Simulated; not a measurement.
YN (rock salt, space group No. 225), r²SCAN in a plane-wave PAW code, all energies at zero smearing, with the estimated change up to a 700 eV cutoff added, with one set of potentials and settings (totals compare only within such a set). Cell of 2 atoms (1 Y, 1 N): -4248.481 eV.

| element | reference phase | E (eV/atom) |
|---|---|---|
| Y | P6_3/mmc, 2 atoms in the cell | -3859.7073 |
| N | Pa-3, 8 atoms in the cell | -384.8315 |

Formation energy per atom, worked out: (-4248.481 − 1×(-3859.7073) − 1×(-384.8315))/2 = -1.971 eV/atom (-190 kJ per mol of atoms), at 0 K, without zero-point energy or fitted corrections.

Measured, for comparison: ΔH_f (eV/atom) -1.55 [room temperature; 298 K; as given in Rico Friedrich, Stefano Curtarolo, The Journal of Chemical Physics (2024), arXiv:2310.18187] against -1.97. The calculation is for a static lattice.

Space group Fm-3m (rock salt). The r²SCAN relaxation kept the symmetry of its start. No spin polarisation was allowed. The references are the lowest solids computed at this level, not always the standard phases (solids in place of the gases).

Potentials: the later of the program's two PAW sets.
